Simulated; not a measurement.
# AlH₃Cl (doublet): PBE0, B3LYP, r2SCANh over a scan of the distance Al1–H4 along a hydrogen transfer, cc-pVDZ

How well do these functionals follow the top wave-function level for AlH₃Cl (doublet) over a scan of the distance Al1–H4 along a hydrogen transfer?

The runs use an electronic-structure code, Gaussian basis; cc-pVDZ, all electrons in the functionals.

The runs, in order: PBE0, B3LYP, r2SCANh, at 1.475 Å; 1.586 Å; 1.704 Å; 1.822 Å; 1.940 Å; 2.059 Å; 2.177 Å; 2.295 Å; 2.413 Å.

13 further runs of the same task are left out: 9 for a known fault of the program, 1 for a mislabelled method, 1 that didn't finish, 2 set aside as unsound or not needed.

## 1. The geometry

The geometry derives from fragments relaxed apart (PBE0/def2-TZVP) and kept rigid, so it is no stationary point. A hydrogen atom is moved between rigid fragments.

5 atoms, charge 0, spin multiplicity 2.

Atoms are counted from 1 here; the program's logs count them from 0.

Bond lengths: Al1–H2 1.586 Å, Al1–H3 1.586 Å, Al1–H4 1.586 Å. Angles: H2–Al1–H3 120.0°, H2–Al1–H4 120.0°, H3–Al1–H4 120.0°.

No dispersion term is added. B3LYP takes the VWN-RPA correlation.

The geometry shown and the zero of energy belong to the point 1.586 Å. The yardstick, UCCSDT(Q), and other wave-function levels (R restricted, U unrestricted, valence and pair active spaces) come from earlier runs.

## 2. PBE0, 1.475 Å

Contents of in.yaml:

```yaml
crystal:
  periodic: [false, false, false]
  atoms:
    - {symbol: Al, position_ang: [-2.036377, 0.000000, 0.000000]}
    - {symbol: H, position_ang: [-2.829301, 1.373384, 0.000000]}
    - {symbol: H, position_ang: [-2.829301, -1.373384, 0.000000]}
    - {symbol: H, position_ang: [-0.561377, 0.000000, 0.000000]}
    - {symbol: Cl, position_ang: [1.726623, 0.000000, 0.000000]}
basis:
  gaussian: {orbitals: cc-pVDZ}
magnetization: {spin_polarized: true, initial_magnetization: 1}
hamiltonian: {xc: {name: PBE0}}
output: {orbitals: {seedname: orbitals}}
```

Started as:

```console
$ dft run in.yaml --threads 1 --pin off --events-out ev --progress --plain --max-ram 2393MiB
```

The log of the run, cut to the lines that bear on the results:

```text
Functional definition: PBE0
  name "PBE0"
  cite "Adamo & Barone, J. Chem. Phys. 110, 6158 (1999) doi:10.1063/1.478522"
  cite "Perdew, Burke & Ernzerhof, Phys. Rev. Lett. 77, 3865 (1996) doi:10.1103/PhysRevLett.77.3865"
  parent pbe
[...]
502 factors; integrals over basis functions are off by at most 1.1e-3 eV
[...]
mean field -19158.53511753 eV, -704.0631794477 hartree, gradient 2.5e-5 eV, S^2 0.752933; 2 other end points of the search recorded, 0 dependent functions left out
reference -19158.53514719 eV, -704.0631805378 hartree; 17, 16 occupied and 34, 35 virtual orbitals, 502 factors
Total energy: -19158.53514719 eV, -704.0631805378 hartree
```

Run time: 5.5 s. Hardware: 1 thread of Arm Neoverse N1, shared host.

From the report: ⟨S²⟩ of the determinant 0.753 (pure doublet: 0.75).

## 3. PBE0, 1.586 Å

Contents of in.yaml:

```yaml
crystal:
  periodic: [false, false, false]
  atoms:
    - {symbol: Al, position_ang: [-2.038084, 0.000000, 0.000000]}
    - {symbol: H, position_ang: [-2.831008, 1.373384, 0.000000]}
    - {symbol: H, position_ang: [-2.831008, -1.373384, 0.000000]}
    - {symbol: H, position_ang: [-0.452237, 0.000000, 0.000000]}
    - {symbol: Cl, position_ang: [1.724916, 0.000000, 0.000000]}
basis:
  gaussian: {orbitals: cc-pVDZ}
magnetization: {spin_polarized: true, initial_magnetization: 1}
hamiltonian: {xc: {name: PBE0}}
output: {forces: true, orbitals: {seedname: orbitals}}
```

The command is unchanged.

The log of the run:

```text
Functional definition: PBE0
  name "PBE0"
  cite "Adamo & Barone, J. Chem. Phys. 110, 6158 (1999) doi:10.1063/1.478522"
  cite "Perdew, Burke & Ernzerhof, Phys. Rev. Lett. 77, 3865 (1996) doi:10.1103/PhysRevLett.77.3865"
  parent pbe
  parameter a = 0.25
  parameter kappa = 0.804
  parameter beta = 0.06672455060314922
  exchange = (1 - a)*pbe_x(kappa = kappa, mu = beta*pi^2/3) + a*exact_x
  correlation = pbe_c(beta = beta)
502 factors; integrals over basis functions are off by at most 1.2e-3 eV
mean field evaluation 1: about -19158.1118 eV, gradient 8.2e0 eV
mean field evaluation 2: about -19158.3631 eV, gradient 7.2e0 eV
mean field evaluation 4: about -19158.6973 eV, gradient 7.0e-1 eV
mean field evaluation 8: about -19158.7330 eV, gradient 9.2e-2 eV
mean field evaluation 16: about -19158.7331 eV, gradient 2.5e-5 eV
mean field -19158.73311351 eV, -704.0704556659 hartree, gradient 2.6e-5 eV, S^2 0.753396; 2 other end points of the search recorded, 0 dependent functions left out
the calculation of the forces begins
reference -19158.73314311 eV, -704.0704567534 hartree; 17, 16 occupied and 34, 35 virtual orbitals, 502 factors
Total energy: -19158.73314311 eV, -704.0704567534 hartree
Atom 0 at    -2.038084     0.000000     0.000000 Å, force    -0.682985     0.000000    -0.000000 eV/Å
Atom 1 at    -2.831008     1.373384     0.000000 Å, force     0.075318     0.126390     0.000000 eV/Å
Atom 2 at    -2.831008    -1.373384     0.000000 Å, force     0.075318    -0.126390    -0.000000 eV/Å
Atom 3 at    -0.452237     0.000000     0.000000 Å, force     1.070924    -0.000000     0.000000 eV/Å
Atom 4 at     1.724916     0.000000     0.000000 Å, force    -0.538576     0.000000    -0.000000 eV/Å
Dipole moment:    -0.514053     0.000000     0.000000 e Å
```

Run time: 4.2 s. Hardware: 1 thread of Arm Neoverse N1, shared host.

From the report: ⟨S²⟩ of the determinant 0.753 (pure doublet: 0.75).

## 4. PBE0, 1.704 Å

Contents of in.yaml:

```yaml
crystal:
  periodic: [false, false, false]
  atoms:
    - {symbol: Al, position_ang: [-2.039903, 0.000000, 0.000000]}
    - {symbol: H, position_ang: [-2.832827, 1.373384, 0.000000]}
    - {symbol: H, position_ang: [-2.832827, -1.373384, 0.000000]}
    - {symbol: H, position_ang: [-0.335903, 0.000000, 0.000000]}
    - {symbol: Cl, position_ang: [1.723097, 0.000000, 0.000000]}
basis:
  gaussian: {orbitals: cc-pVDZ}
magnetization: {spin_polarized: true, initial_magnetization: 1}
hamiltonian: {xc: {name: PBE0}}
output: {orbitals: {seedname: orbitals}}
```

Launched as before.

The log of the run, cut to the lines that bear on the results:

```text
Functional definition: PBE0
  name "PBE0"
  cite "Adamo & Barone, J. Chem. Phys. 110, 6158 (1999) doi:10.1063/1.478522"
  cite "Perdew, Burke & Ernzerhof, Phys. Rev. Lett. 77, 3865 (1996) doi:10.1103/PhysRevLett.77.3865"
  parent pbe
[...]
502 factors; integrals over basis functions are off by at most 1.8e-3 eV
[...]
mean field -19158.80065517 eV, -704.0729377760 hartree, gradient 2.7e-5 eV, S^2 0.754304; 2 other end points of the search recorded, 0 dependent functions left out
reference -19158.80068470 eV, -704.0729388611 hartree; 17, 16 occupied and 34, 35 virtual orbitals, 502 factors
Total energy: -19158.80068470 eV, -704.0729388611 hartree
```

Run time: 3.7 s. Hardware: 1 thread of Arm Neoverse N1, shared host.

From the report: ⟨S²⟩ of the determinant 0.754 (pure doublet: 0.75).

From 1.586 Å: -6.5 kJ/mol.

## 5. PBE0, 1.822 Å

Contents of in.yaml:

```yaml
crystal:
  periodic: [false, false, false]
  atoms:
    - {symbol: Al, position_ang: [-2.041720, 0.000000, 0.000000]}
    - {symbol: H, position_ang: [-2.834644, 1.373384, 0.000000]}
    - {symbol: H, position_ang: [-2.834644, -1.373384, 0.000000]}
    - {symbol: H, position_ang: [-0.219720, 0.000000, 0.000000]}
    - {symbol: Cl, position_ang: [1.721280, 0.000000, 0.000000]}
basis:
  gaussian: {orbitals: cc-pVDZ}
magnetization: {spin_polarized: true, initial_magnetization: 1}
hamiltonian: {xc: {name: PBE0}}
output: {forces: true, orbitals: {seedname: orbitals}}
```

Same command.

The log of the run:

```text
Functional definition: PBE0
  name "PBE0"
  cite "Adamo & Barone, J. Chem. Phys. 110, 6158 (1999) doi:10.1063/1.478522"
  cite "Perdew, Burke & Ernzerhof, Phys. Rev. Lett. 77, 3865 (1996) doi:10.1103/PhysRevLett.77.3865"
  parent pbe
  parameter a = 0.25
  parameter kappa = 0.804
  parameter beta = 0.06672455060314922
  exchange = (1 - a)*pbe_x(kappa = kappa, mu = beta*pi^2/3) + a*exact_x
  correlation = pbe_c(beta = beta)
504 factors; integrals over basis functions are off by at most 2.3e-3 eV
mean field evaluation 1: about -19157.9118 eV, gradient 1.0e1 eV
mean field evaluation 2: about -19157.8762 eV, gradient 1.1e1 eV
mean field evaluation 4: about -19158.7616 eV, gradient 8.3e-1 eV
mean field evaluation 8: about -19158.8038 eV, gradient 1.3e-1 eV
mean field evaluation 16: about -19158.8040 eV, gradient 3.4e-5 eV
mean field -19158.80399525 eV, -704.0730605215 hartree, gradient 3.5e-5 eV, S^2 0.755714; 1 other end points of the search recorded, 0 dependent functions left out
the calculation of the forces begins
reference -19158.80402476 eV, -704.0730616063 hartree; 17, 16 occupied and 34, 35 virtual orbitals, 504 factors
Total energy: -19158.80402476 eV, -704.0730616063 hartree
Atom 0 at    -2.041720     0.000000     0.000000 Å, force     0.762401     0.000000     0.000000 eV/Å
Atom 1 at    -2.834644     1.373384     0.000000 Å, force     0.151715     0.139285    -0.000000 eV/Å
Atom 2 at    -2.834644    -1.373384     0.000000 Å, force     0.151715    -0.139285    -0.000000 eV/Å
Atom 3 at    -0.219720     0.000000     0.000000 Å, force    -0.035168    -0.000000     0.000000 eV/Å
Atom 4 at     1.721280     0.000000     0.000000 Å, force    -1.030664    -0.000000    -0.000000 eV/Å
Dipole moment:    -0.767743     0.000000    -0.000000 e Å
```

It took 4 s on 1 thread of Arm Neoverse N1, shared host.

From the report: ⟨S²⟩ of the determinant 0.756 (pure doublet: 0.75).

From 1.586 Å: -6.8 kJ/mol.

The fields below are evaluated on a grid from the run's orbitals.

Frontier orbitals at PBE0/cc-pVDZ (alpha spin), with the share of their density that lies nearest to each atom:

```csv
orbital,energy (eV),lies on
HOMO,-7.79,Cl5 45 %; H4 28 %; Al1 15 %
LUMO,-2.56,"Al1 57 %; H2, H3 about 16 % each; H4 11 %"
```

ELF in a plane through or near 5 of the atoms.

Ten even steps from '0' (0.00) to '9' (1.00):
```
0000000000000000000000000000
0000000000000000000000000000
0000000012310000000000000000
0000000489984000000000000000
0000002899997100000000000000
0000005999999200000123210000
0000007999998311101367631000
0000005999996347612688852000
0000001589411169954775863100
0000000133077159975626563100
0000000133077159975627563100
0000001589522169954765863100
0000005999995347612688852000
0000007999998311101367631000
0000006999999200000123210000
0000002899997100000000000000
0000000489984000000000000000
0000000012320000000000000000
0000000000000000000000000000
0000000000000000000000000000
```
The map spans 11.1 Å across and 7.9 Å up, centred on the molecule. Atoms in the plane (x, y in Å): Al1 (-0.8, 0.0), H2 (-1.6, 1.4), H3 (-1.6, -1.4), H4 (1.0, 0.0), Cl5 (3.0, 0.0).

On the surface of density 0.002 e/bohr³ the electrostatic potential runs from -1.11 V near Cl5 to 4.42 V near Al1.

The spin density lies nearest to Cl5 60 %; H4 19 %; Al1 13 %.

## 6. PBE0, 1.940 Å

Contents of in.yaml:

```yaml
crystal:
  periodic: [false, false, false]
  atoms:
    - {symbol: Al, position_ang: [-2.043537, 0.000000, 0.000000]}
    - {symbol: H, position_ang: [-2.836461, 1.373384, 0.000000]}
    - {symbol: H, position_ang: [-2.836461, -1.373384, 0.000000]}
    - {symbol: H, position_ang: [-0.103537, 0.000000, 0.000000]}
    - {symbol: Cl, position_ang: [1.719463, 0.000000, 0.000000]}
basis:
  gaussian: {orbitals: cc-pVDZ}
magnetization: {spin_polarized: true, initial_magnetization: 1}
hamiltonian: {xc: {name: PBE0}}
output: {orbitals: {seedname: orbitals}}
```

Same command.

The log of the run, cut to the lines that bear on the results:

```text
Functional definition: PBE0
  name "PBE0"
  cite "Adamo & Barone, J. Chem. Phys. 110, 6158 (1999) doi:10.1063/1.478522"
  cite "Perdew, Burke & Ernzerhof, Phys. Rev. Lett. 77, 3865 (1996) doi:10.1103/PhysRevLett.77.3865"
  parent pbe
[...]
504 factors; integrals over basis functions are off by at most 2.2e-3 eV
[...]
mean field -19158.81409538 eV, -704.0734316944 hartree, gradient 3.0e-5 eV, S^2 0.756970; 1 other end points of the search recorded, 0 dependent functions left out
reference -19158.81412501 eV, -704.0734327835 hartree; 17, 16 occupied and 34, 35 virtual orbitals, 504 factors
Total energy: -19158.81412501 eV, -704.0734327835 hartree
```

Run time: 3.2 s. Hardware: 1 thread of Arm Neoverse N1, shared host.

From the report: ⟨S²⟩ of the determinant 0.757 (pure doublet: 0.75).

From 1.586 Å: -7.8 kJ/mol.

## 7. PBE0, 2.059 Å

Contents of in.yaml:

```yaml
crystal:
  periodic: [false, false, false]
  atoms:
    - {symbol: Al, position_ang: [-2.045370, 0.000000, 0.000000]}
    - {symbol: H, position_ang: [-2.838293, 1.373384, 0.000000]}
    - {symbol: H, position_ang: [-2.838293, -1.373384, 0.000000]}
    - {symbol: H, position_ang: [0.013630, 0.000000, 0.000000]}
    - {symbol: Cl, position_ang: [1.717630, 0.000000, 0.000000]}
basis:
  gaussian: {orbitals: cc-pVDZ}
magnetization: {spin_polarized: true, initial_magnetization: 1}
hamiltonian: {xc: {name: PBE0}}
output: {forces: true, orbitals: {seedname: orbitals}}
```

Same command.

The log of the run:

```text
Functional definition: PBE0
  name "PBE0"
  cite "Adamo & Barone, J. Chem. Phys. 110, 6158 (1999) doi:10.1063/1.478522"
  cite "Perdew, Burke & Ernzerhof, Phys. Rev. Lett. 77, 3865 (1996) doi:10.1103/PhysRevLett.77.3865"
  parent pbe
  parameter a = 0.25
  parameter kappa = 0.804
  parameter beta = 0.06672455060314922
  exchange = (1 - a)*pbe_x(kappa = kappa, mu = beta*pi^2/3) + a*exact_x
  correlation = pbe_c(beta = beta)
506 factors; integrals over basis functions are off by at most 1.6e-3 eV
mean field evaluation 1: about -19157.9700 eV, gradient 1.1e1 eV
mean field evaluation 2: about -19157.8524 eV, gradient 1.2e1 eV
mean field evaluation 4: about -19158.8522 eV, gradient 3.8e-1 eV
mean field evaluation 8: about -19158.8872 eV, gradient 2.4e-2 eV
mean field evaluation 16: about -19158.8872 eV, gradient 4.7e-6 eV
mean field -19158.88722179 eV, -704.0761190406 hartree, gradient 5.1e-6 eV, S^2 0.756535; 0 other end points of the search recorded, 0 dependent functions left out
the calculation of the forces begins
reference -19158.88725169 eV, -704.0761201393 hartree; 17, 16 occupied and 34, 35 virtual orbitals, 506 factors
Total energy: -19158.88725169 eV, -704.0761201393 hartree
Atom 0 at    -2.045370     0.000000     0.000000 Å, force     0.683172    -0.000000    -0.000000 eV/Å
Atom 1 at    -2.838293     1.373384     0.000000 Å, force     0.128243     0.178554     0.000000 eV/Å
Atom 2 at    -2.838293    -1.373384     0.000000 Å, force     0.128243    -0.178554     0.000000 eV/Å
Atom 3 at     0.013630     0.000000     0.000000 Å, force     0.972880     0.000000    -0.000000 eV/Å
Atom 4 at     1.717630     0.000000     0.000000 Å, force    -1.912539     0.000000    -0.000000 eV/Å
Dipole moment:    -0.834754     0.000000    -0.000000 e Å
```

Run time: 3.6 s. Hardware: 1 thread of Arm Neoverse N1, shared host.

From the report: ⟨S²⟩ of the determinant 0.757 (pure doublet: 0.75).

From 1.586 Å: -14.9 kJ/mol.

The fields below are evaluated on a grid from the run's orbitals.

Frontier orbitals at PBE0/cc-pVDZ (alpha spin), with the share of their density that lies nearest to each atom:

```csv
orbital,energy (eV),lies on
HOMO-1,-8.19,Cl5 94 %
HOMO,-7.02,Cl5 34 %; H4 30 %; Al1 21 %
LUMO,-2.71,"Al1 58 %; H2, H3 about 15 % each; H4 11 %"
```

ELF in a plane through or near 5 of the atoms.

Values, 10 rows by 14 columns:
```
0.00 0.00 0.00 0.00 0.00 0.00 0.00 0.00 0.00 0.00 0.00 0.00 0.00 0.00
0.00 0.00 0.00 0.00 0.16 0.30 0.03 0.00 0.00 0.00 0.00 0.00 0.00 0.00
0.00 0.00 0.00 0.32 0.99 1.00 0.65 0.03 0.00 0.00 0.04 0.03 0.00 0.00
0.00 0.00 0.00 0.84 1.00 1.00 0.85 0.20 0.08 0.16 0.64 0.61 0.12 0.00
0.00 0.00 0.00 0.22 0.91 0.37 0.15 0.66 0.90 0.58 0.70 0.85 0.34 0.02
0.00 0.00 0.00 0.04 0.33 0.15 0.77 0.56 0.99 0.73 0.33 0.57 0.36 0.02
0.00 0.00 0.00 0.70 1.00 1.00 0.56 0.50 0.48 0.32 0.84 0.82 0.25 0.01
0.00 0.00 0.00 0.73 1.00 1.00 0.84 0.08 0.01 0.04 0.28 0.26 0.02 0.00
0.00 0.00 0.00 0.07 0.90 0.96 0.34 0.01 0.00 0.00 0.00 0.00 0.00 0.00
0.00 0.00 0.00 0.00 0.00 0.00 0.00 0.00 0.00 0.00 0.00 0.00 0.00 0.00
```
The map spans 11.0 Å across and 7.9 Å up, centred on the molecule. Atoms in the plane (x, y in Å): Al1 (-0.8, 0.0), H2 (-1.6, 1.4), H3 (-1.6, -1.4), H4 (1.2, 0.0), Cl5 (2.9, 0.0).

On the surface of density 0.002 e/bohr³ the electrostatic potential runs from -1.18 V near Cl5 to 4.17 V near Al1.

The spin density lies nearest to Cl5 36 %; H4 29 %; Al1 22 %; H2, H3 about 7 % each.

## 8. PBE0, 2.177 Å

Contents of in.yaml:

```yaml
crystal:
  periodic: [false, false, false]
  atoms:
    - {symbol: Al, position_ang: [-2.047187, 0.000000, 0.000000]}
    - {symbol: H, position_ang: [-2.840110, 1.373384, 0.000000]}
    - {symbol: H, position_ang: [-2.840110, -1.373384, 0.000000]}
    - {symbol: H, position_ang: [0.129813, 0.000000, 0.000000]}
    - {symbol: Cl, position_ang: [1.715813, 0.000000, 0.000000]}
basis:
  gaussian: {orbitals: cc-pVDZ}
magnetization: {spin_polarized: true, initial_magnetization: 1}
hamiltonian: {xc: {name: PBE0}}
output: {forces: true, orbitals: {seedname: orbitals}}
```

Launched as before.

The log of the run:

```text
Functional definition: PBE0
  name "PBE0"
  cite "Adamo & Barone, J. Chem. Phys. 110, 6158 (1999) doi:10.1063/1.478522"
  cite "Perdew, Burke & Ernzerhof, Phys. Rev. Lett. 77, 3865 (1996) doi:10.1103/PhysRevLett.77.3865"
  parent pbe
  parameter a = 0.25
  parameter kappa = 0.804
  parameter beta = 0.06672455060314922
  exchange = (1 - a)*pbe_x(kappa = kappa, mu = beta*pi^2/3) + a*exact_x
  correlation = pbe_c(beta = beta)
506 factors; integrals over basis functions are off by at most 1.1e-3 eV
mean field evaluation 1: about -19158.1765 eV, gradient 1.0e1 eV
mean field evaluation 2: about -19158.2375 eV, gradient 1.1e1 eV
mean field evaluation 4: about -19159.0048 eV, gradient 3.1e-1 eV
mean field evaluation 8: about -19159.0416 eV, gradient 2.0e-2 eV
mean field evaluation 16: about -19159.0416 eV, gradient 1.6e-5 eV
mean field -19159.04163082 eV, -704.0817934677 hartree, gradient 1.6e-5 eV, S^2 0.754467; 0 other end points of the search recorded, 0 dependent functions left out
the calculation of the forces begins
reference -19159.04166105 eV, -704.0817945788 hartree; 17, 16 occupied and 34, 35 virtual orbitals, 506 factors
Total energy: -19159.04166105 eV, -704.0817945788 hartree
Atom 0 at    -2.047187     0.000000     0.000000 Å, force     0.443844    -0.000000    -0.000000 eV/Å
Atom 1 at    -2.840110     1.373384     0.000000 Å, force     0.071473     0.202466     0.000000 eV/Å
Atom 2 at    -2.840110    -1.373384     0.000000 Å, force     0.071473    -0.202466     0.000000 eV/Å
Atom 3 at     0.129813     0.000000     0.000000 Å, force     1.589808    -0.000000    -0.000000 eV/Å
Atom 4 at     1.715813     0.000000     0.000000 Å, force    -2.176597     0.000000     0.000000 eV/Å
Dipole moment:    -0.748972     0.000000     0.000000 e Å
```

It took 3.6 s on 1 thread of Arm Neoverse N1, shared host.

From the report: ⟨S²⟩ of the determinant 0.754 (pure doublet: 0.75).

From 1.586 Å: -29.8 kJ/mol.

## 9. PBE0, 2.295 Å

Contents of in.yaml:

```yaml
crystal:
  periodic: [false, false, false]
  atoms:
    - {symbol: Al, position_ang: [-2.049004, 0.000000, 0.000000]}
    - {symbol: H, position_ang: [-2.841927, 1.373384, 0.000000]}
    - {symbol: H, position_ang: [-2.841927, -1.373384, 0.000000]}
    - {symbol: H, position_ang: [0.245996, 0.000000, 0.000000]}
    - {symbol: Cl, position_ang: [1.713996, 0.000000, 0.000000]}
basis:
  gaussian: {orbitals: cc-pVDZ}
magnetization: {spin_polarized: true, initial_magnetization: 1}
hamiltonian: {xc: {name: PBE0}}
output: {forces: true, orbitals: {seedname: orbitals}}
```

The command is unchanged.

The log of the run:

```text
Functional definition: PBE0
  name "PBE0"
  cite "Adamo & Barone, J. Chem. Phys. 110, 6158 (1999) doi:10.1063/1.478522"
  cite "Perdew, Burke & Ernzerhof, Phys. Rev. Lett. 77, 3865 (1996) doi:10.1103/PhysRevLett.77.3865"
  parent pbe
  parameter a = 0.25
  parameter kappa = 0.804
  parameter beta = 0.06672455060314922
  exchange = (1 - a)*pbe_x(kappa = kappa, mu = beta*pi^2/3) + a*exact_x
  correlation = pbe_c(beta = beta)
504 factors; integrals over basis functions are off by at most 1.3e-3 eV
mean field evaluation 1: about -19158.4456 eV, gradient 9.9e0 eV
mean field evaluation 2: about -19158.6889 eV, gradient 9.0e0 eV
mean field evaluation 4: about -19159.1989 eV, gradient 2.7e-1 eV
mean field evaluation 8: about -19159.2387 eV, gradient 1.7e-2 eV
mean field evaluation 16: about -19159.2387 eV, gradient 5.9e-5 eV
mean field -19159.23873986 eV, -704.0890370914 hartree, gradient 5.9e-5 eV, S^2 0.752672; 0 other end points of the search recorded, 0 dependent functions left out
the calculation of the forces begins
reference -19159.23877043 eV, -704.0890382147 hartree; 17, 16 occupied and 34, 35 virtual orbitals, 504 factors
Total energy: -19159.23877043 eV, -704.0890382147 hartree
Atom 0 at    -2.049004     0.000000     0.000000 Å, force     0.243091     0.000000    -0.000000 eV/Å
Atom 1 at    -2.841927     1.373384     0.000000 Å, force     0.003652     0.223418     0.000000 eV/Å
Atom 2 at    -2.841927    -1.373384     0.000000 Å, force     0.003652    -0.223418     0.000000 eV/Å
Atom 3 at     0.245996     0.000000     0.000000 Å, force     1.603683     0.000000    -0.000000 eV/Å
Atom 4 at     1.713996     0.000000     0.000000 Å, force    -1.854078     0.000000     0.000000 eV/Å
Dipole moment:    -0.613079     0.000000    -0.000000 e Å
```

Run time: 3.6 s. Hardware: 1 thread of Arm Neoverse N1, shared host.

From the report: ⟨S²⟩ of the determinant 0.753 (pure doublet: 0.75).

From 1.586 Å: -48.8 kJ/mol.

(Part 1 of 3 ends here.)
